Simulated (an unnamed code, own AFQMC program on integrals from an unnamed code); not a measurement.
# C4H8 (singlet): AFQMC on the coupled-cluster ladder, def2-TZVP

Aim: compute C4H8 (singlet) with auxiliary-field quantum Monte Carlo on the same integrals as coupled cluster, and set the energies side by side.

Method: def2-TZVP, frozen cores; program: unnamed code, Gaussian basis, and an in-house AFQMC program on its integrals; all values are calculated.

To be run: PBE (unrestricted); CCSD(T) on RHF; CCSD(T) on RHF; r2SCAN (unrestricted); PBE0 (unrestricted); B3LYP (unrestricted); CCSD(T) on RHF; wB97M-V (unrestricted); B2PLYP (unrestricted); Phaseless AFQMC, CISD trial on RHF; Phaseless AFQMC, single-determinant trial on RHF; UHF.

### 1 The system

The geometry is a PBE0/def2-SVP stationary point (not a proven minimum).

12 atoms, charge 0, spin multiplicity 1.

Atoms are counted from 1 here; the program's logs count them from 0.

Bond lengths: C1–C2 1.338 Å, C1–H5 1.094 Å, C1–H6 1.094 Å, C2–C3 1.500 Å, C2–C4 1.500 Å, C3–H7 1.104 Å, C3–H8 1.099 Å, C3–H9 1.104 Å, C4–H10 1.104 Å, C4–H11 1.099 Å, C4–H12 1.104 Å. Angles: C2–C1–H5 121.4°, C2–C1–H6 121.4°, H5–C1–H6 117.1°, C1–C2–C3 122.1°, C1–C2–C4 122.1°, C3–C2–C4 115.7°, C2–C3–H7 110.9°, C2–C3–H8 112.0°, C2–C3–H9 110.9°, H7–C3–H8 108.2°, H7–C3–H9 106.4°, H8–C3–H9 108.2°, C2–C4–H10 110.9°, C2–C4–H11 112.0°, C2–C4–H12 110.9°, H10–C4–H11 108.2°, H10–C4–H12 106.3°, H11–C4–H12 108.2°.

Geometry (Å):

```xyz
12
C4H8
C    -0.58013    1.41823   -0.25389
C    -0.08034    0.19624   -0.03516
C     0.05330   -0.37585    1.34546
C     0.38222   -0.68890   -1.15488
H    -0.67204    1.82440   -1.26534
H    -0.91433    2.05399    0.57108
H    -0.51585   -1.31670    1.43861
H    -0.30486    0.32030    2.11673
H     1.10500   -0.62567    1.56765
H    -0.17781   -1.63977   -1.16159
H     0.25892   -0.21051   -2.13656
H     1.44595   -0.95575   -1.03213
```

### 2 PBE (unrestricted)

in.yaml

```yaml
crystal:
  periodic: [false, false, false]
  atoms:
    - {symbol: C, position_ang: [-0.580133, 1.418227, -0.253890]}
    - {symbol: C, position_ang: [-0.080336, 0.196244, -0.035158]}
    - {symbol: C, position_ang: [0.053299, -0.375854, 1.345460]}
    - {symbol: C, position_ang: [0.382215, -0.688902, -1.154876]}
    - {symbol: H, position_ang: [-0.672044, 1.824398, -1.265335]}
    - {symbol: H, position_ang: [-0.914331, 2.053988, 0.571080]}
    - {symbol: H, position_ang: [-0.515854, -1.316702, 1.438607]}
    - {symbol: H, position_ang: [-0.304857, 0.320304, 2.116725]}
    - {symbol: H, position_ang: [1.105000, -0.625665, 1.567653]}
    - {symbol: H, position_ang: [-0.177806, -1.639770, -1.161590]}
    - {symbol: H, position_ang: [0.258920, -0.210509, -2.136559]}
    - {symbol: H, position_ang: [1.445948, -0.955748, -1.032127]}
basis:
  gaussian: {orbitals: def2-TZVP}
magnetization: {spin_polarized: true, initial_magnetization: 0}
hamiltonian: {xc: {name: PBE}}
output: {orbitals: {seedname: orbitals}}
```

Run with:

```bash
> dft run in.yaml --threads 1 --pin off --events-out ev --progress --plain --max-ram 8192MiB --backend cpu
```

The program printed:

```text
Functional definition: PBE
  name "PBE"
  cite "Perdew, Burke & Ernzerhof, Phys. Rev. Lett. 77, 3865 (1996) doi:10.1103/PhysRevLett.77.3865"
  parent pbe
  parameter kappa = 0.804
  parameter beta = 0.06672455060314922
  exchange = pbe_x(kappa = kappa, mu = beta*pi^2/3)
  correlation = pbe_c(beta = beta)
1072 factors; their error is unknown
mean field evaluation 1: about -4257.9422 eV, gradient 5.7e1 eV
mean field evaluation 2: about -4232.8713 eV, gradient 8.6e1 eV
mean field evaluation 4: about -4272.9060 eV, gradient 1.2e1 eV
mean field evaluation 8: about -4273.6211 eV, gradient 4.0e-1 eV
mean field evaluation 16: about -4273.6216 eV, gradient 2.9e-5 eV
mean field -4273.62162105 eV, -157.0526978088 hartree, gradient 2.9e-5 eV, S^2 0.000000; 0 other end points of the search recorded, 0 dependent functions left out
reference -4273.62166281 eV, -157.0526993433 hartree; 16, 16 occupied and 156, 156 virtual orbitals, 1072 factors
Total energy: -4273.62166281 eV, -157.0526993433 hartree
```

Wall time 4.5 s (1 thread of AMD EPYC 7R13 (Zen 3), shared host); peak memory 0.74 GiB.

From the report: ⟨S²⟩ of the determinant 0.000 (pure singlet: 0.00).

### 3 CCSD(T) on RHF

in.yaml, as its differences from that of step 2:

```diff
@@ -17,4 +17,3 @@
   gaussian: {orbitals: def2-TZVP}
-magnetization: {spin_polarized: true, initial_magnetization: 0}
-hamiltonian: {xc: {name: PBE}}
-output: {orbitals: {seedname: orbitals}}
+magnetization: {spin_polarized: false}
+correlation: {method: ccsd_t, electrons: outside_noble_gas, hamiltonian_folder: ham}
```

Run with:

```bash
> dft run in.yaml --threads 1 --pin off --events-out ev --progress --plain --max-ram 24576MiB --backend cuda --devices 0, --max-vram 18GiB
```

The program printed, shortened:

```text
Functional definition: HF
  name "HF"
  cite "Fock, Z. Phys. 61, 126 (1930) doi:10.1007/BF01340294"
  parent pbe
[...]
1186 factors; integrals over basis functions are off by at most 1.2e-3 eV
[...]
mean field -4249.56684591 eV, -156.1687011275 hartree, gradient 2.8e-6 eV, S^2 0.000000; 0 other end points of the search recorded, 0 dependent functions left out
4 core orbitals not correlated: weight in the atoms' cores, before any rotation towards them, 1.000 or more for the frozen orbitals, at most 0.000 for the correlated occupied ones
reference -4249.56684591 eV, -156.1687011275 hartree; 12, 12 occupied and 156, 156 virtual orbitals, 1186 factors
second order -18.04266154 eV of doubles, -0.00000000 eV of singles
cycle   1  -18.74714788 eV  change   -7.0e-1 eV  update   8.8e-2
[...]
cycle   9  -19.31648147 eV  change    9.0e-6 eV  update   9.8e-6
perturbative correction -0.79395284 eV, -0.0291772287 hartree
Total energy: -4269.67728022 eV, -156.9077459569 hartree
```

It took 5.5 s on 1 × NVIDIA H100 80GB HBM3 with 1 thread of AMD EPYC 7R13 (Zen 3), shared host; peak host memory 0.77 GiB.

From the report: correlation -20.1104 eV; T1 0.010; largest double amplitude 0.09.

This run also writes the integrals to the folder ham.

### 4 CCSD(T) on RHF

in.yaml, as its differences from that of step 3:

```diff
@@ -16,4 +16,4 @@
 basis:
-  gaussian: {orbitals: def2-TZVP}
+  gaussian: {orbitals: def2-TZVPP}
 magnetization: {spin_polarized: false}
-correlation: {method: ccsd_t, electrons: outside_noble_gas, hamiltonian_folder: ham}
+correlation: {method: ccsd_t, electrons: outside_noble_gas}
```

Same command.

The program printed, shortened:

```text
Functional definition: HF
  name "HF"
  cite "Fock, Z. Phys. 61, 126 (1930) doi:10.1007/BF01340294"
  parent pbe
[...]
1369 factors; integrals over basis functions are off by at most 1.1e-3 eV
[...]
mean field -4249.63865851 eV, -156.1713401918 hartree, gradient 1.9e-6 eV, S^2 0.000000; 0 other end points of the search recorded, 0 dependent functions left out
4 core orbitals not correlated: weight in the atoms' cores, before any rotation towards them, 1.000 or more for the frozen orbitals, at most 0.000 for the correlated occupied ones
reference -4249.63865851 eV, -156.1713401918 hartree; 12, 12 occupied and 220, 220 virtual orbitals, 1369 factors
second order -18.62384475 eV of doubles, -0.00000000 eV of singles
cycle   1  -19.24684975 eV  change   -6.2e-1 eV  update   8.6e-2
[...]
cycle   9  -19.80624243 eV  change    7.2e-7 eV  update   1.0e-5
perturbative correction -0.82648444 eV, -0.0303727428 hartree
Total energy: -4270.27138538 eV, -156.9295789187 hartree
```

It took 4 s on 1 × NVIDIA H100 80GB HBM3 with 1 thread of AMD EPYC 7R13 (Zen 3), shared host; peak host memory 0.76 GiB.

From the report: correlation -20.6327 eV; T1 0.010; largest double amplitude 0.09.

### 5 r2SCAN (unrestricted)

in.yaml, as its differences from that of step 4:

```diff
@@ -16,4 +16,4 @@
 basis:
-  gaussian: {orbitals: def2-TZVPP}
-magnetization: {spin_polarized: false}
-correlation: {method: ccsd_t, electrons: outside_noble_gas}
+  gaussian: {orbitals: def2-TZVP}
+magnetization: {spin_polarized: true, initial_magnetization: 0}
+hamiltonian: {xc: {name: r2SCAN}}
```

Run with:

```bash
> dft run in.yaml --threads 1 --pin off --events-out ev --progress --plain --max-ram 8192MiB --backend cpu
```

The program printed:

```text
Functional definition: r2SCAN
  name "r2SCAN"
  cite "Furness, Kaplan, Ning, Perdew & Sun, J. Phys. Chem. Lett. 11, 8208 (2020) doi:10.1021/acs.jpclett.0c02405"
  cite "Furness, Kaplan, Ning, Perdew & Sun, J. Phys. Chem. Lett. 11, 9248 (2020) doi:10.1021/acs.jpclett.0c03077"
  parent r2scan
  parameter k0 = 0.174
  parameter k1 = 0.065
  parameter a1 = 4.9479
  exchange = r2scan_x(k0 = k0, k1 = k1, a1 = a1)
  correlation = r2scan_c
1072 factors; their error is unknown
mean field evaluation 1: about -4264.1938 eV, gradient 5.1e1 eV
mean field evaluation 2: about -4254.6070 eV, gradient 6.5e1 eV
mean field evaluation 4: about -4276.7841 eV, gradient 6.7e0 eV
mean field evaluation 8: about -4277.0176 eV, gradient 3.5e-1 eV
mean field evaluation 16: about -4276.9786 eV, gradient 1.7e-4 eV
mean field -4276.97864007 eV, -157.1760659823 hartree, gradient 1.5e-5 eV, S^2 0.000000; 0 other end points of the search recorded, 0 dependent functions left out
reference -4276.97865353 eV, -157.1760664768 hartree; 16, 16 occupied and 156, 156 virtual orbitals, 1072 factors
Total energy: -4276.97865353 eV, -157.1760664768 hartree
```

Run time: 8.5 s. Hardware: 1 thread of AMD EPYC 7R13 (Zen 3), shared host; peak memory 0.74 GiB.

From the report: ⟨S²⟩ of the determinant 0.000 (pure singlet: 0.00).

### 6 PBE0 (unrestricted)

in.yaml, as its differences from that of step 5:

```diff
@@ -18,2 +18,3 @@
 magnetization: {spin_polarized: true, initial_magnetization: 0}
-hamiltonian: {xc: {name: r2SCAN}}
+hamiltonian: {xc: {name: PBE0}}
+output: {orbitals: {seedname: orbitals}}
```

Launched as before.

The program printed:

```text
Functional definition: PBE0
  name "PBE0"
  cite "Adamo & Barone, J. Chem. Phys. 110, 6158 (1999) doi:10.1063/1.478522"
  cite "Perdew, Burke & Ernzerhof, Phys. Rev. Lett. 77, 3865 (1996) doi:10.1103/PhysRevLett.77.3865"
  parent pbe
  parameter a = 0.25
  parameter kappa = 0.804
  parameter beta = 0.06672455060314922
  exchange = (1 - a)*pbe_x(kappa = kappa, mu = beta*pi^2/3) + a*exact_x
  correlation = pbe_c(beta = beta)
1072 factors; their error is unknown
mean field evaluation 1: about -4264.8343 eV, gradient 4.5e1 eV
mean field evaluation 2: about -4261.9948 eV, gradient 4.9e1 eV
mean field evaluation 4: about -4274.3098 eV, gradient 3.6e0 eV
mean field evaluation 8: about -4274.3735 eV, gradient 1.4e-2 eV
mean field evaluation 16: about -4274.3611 eV, gradient 2.8e-5 eV
mean field -4274.36110168 eV, -157.0798732207 hartree, gradient 2.8e-5 eV, S^2 0.000000; 0 other end points of the search recorded, 0 dependent functions left out
reference -4274.36113186 eV, -157.0798743298 hartree; 16, 16 occupied and 156, 156 virtual orbitals, 1072 factors
Total energy: -4274.36113186 eV, -157.0798743298 hartree
```

Run time: 6 s. Hardware: 1 thread of AMD EPYC 7R13 (Zen 3), shared host; peak memory 0.74 GiB.

From the report: ⟨S²⟩ of the determinant 0.000 (pure singlet: 0.00).

### 7 B3LYP (unrestricted)

in.yaml, as its differences from that of step 6:

```diff
@@ -18,3 +18,2 @@
 magnetization: {spin_polarized: true, initial_magnetization: 0}
-hamiltonian: {xc: {name: PBE0}}
-output: {orbitals: {seedname: orbitals}}
+hamiltonian: {xc: {name: B3LYP}}
```

Same command.

The program printed, shortened:

```text
Functional definition: B3LYP
  name "B3LYP"
  cite "Stephens, Devlin, Chabalowski & Frisch, J. Phys. Chem. 98, 11623 (1994) doi:10.1021/j100096a001"
  cite "Becke, Phys. Rev. A 38, 3098 (1988) doi:10.1103/PhysRevA.38.3098"
  cite "Lee, Yang & Parr, Phys. Rev. B 37, 785 (1988) doi:10.1103/PhysRevB.37.785"
  cite "Vosko, Wilk & Nusair, Can. J. Phys. 58, 1200 (1980) doi:10.1139/p80-159"
[...]
1072 factors; their error is unknown
[...]
mean field -4280.09560672 eV, -157.2906123941 hartree, gradient 8.2e-6 eV, S^2 0.000000; 0 other end points of the search recorded, 0 dependent functions left out
reference -4280.09587618 eV, -157.2906222964 hartree; 16, 16 occupied and 156, 156 virtual orbitals, 1072 factors
Total energy: -4280.09587618 eV, -157.2906222964 hartree
```

Wall time 6 s (1 thread of AMD EPYC 7R13 (Zen 3), shared host); peak memory 0.74 GiB.

From the report: ⟨S²⟩ of the determinant 0.000 (pure singlet: 0.00).

### 8 CCSD(T) on RHF

in.yaml, as its differences from that of step 7:

```diff
@@ -16,4 +16,4 @@
 basis:
-  gaussian: {orbitals: def2-TZVP}
-magnetization: {spin_polarized: true, initial_magnetization: 0}
-hamiltonian: {xc: {name: B3LYP}}
+  gaussian: {orbitals: "def2-QZVPP.json"}
+magnetization: {spin_polarized: false}
+correlation: {method: ccsd_t, electrons: outside_noble_gas}
```

Run with:

```bash
> dft run in.yaml --threads 1 --pin off --events-out ev --progress --plain --max-ram 24576MiB --backend cuda --devices 0, --max-vram 18GiB
```

The program printed, shortened:

```text
Functional definition: HF
  name "HF"
  cite "Fock, Z. Phys. 61, 126 (1930) doi:10.1007/BF01340294"
  parent pbe
[...]
2762 factors; integrals over basis functions are off by at most 1.0e-3 eV
[...]
mean field -4249.83821898 eV, -156.1786739038 hartree, gradient 1.1e-6 eV, S^2 0.000000; 0 other end points of the search recorded, 0 dependent functions left out
4 core orbitals not correlated: weight in the atoms' cores, before any rotation towards them, 1.000 or more for the frozen orbitals, at most 0.000 for the correlated occupied ones
reference -4249.83821898 eV, -156.1786739038 hartree; 12, 12 occupied and 452, 452 virtual orbitals, 2762 factors
second order -19.78092587 eV of doubles, -0.00000000 eV of singles
cycle   1  -20.14951902 eV  change   -3.7e-1 eV  update   8.8e-2
[...]
cycle   9  -20.73089786 eV  change   -1.4e-5 eV  update   1.2e-5
perturbative correction -0.90329148 eV, -0.0331953497 hartree
Total energy: -4271.47240833 eV, -156.9737156981 hartree
```

Run time: 23 s. Hardware: 1 × NVIDIA H100 80GB HBM3 with 1 thread of AMD EPYC 7R13 (Zen 3), shared host; peak host memory 1 GiB.

From the report: correlation -21.6342 eV; T1 0.010; largest double amplitude 0.05.

[end of part 1 of 2]
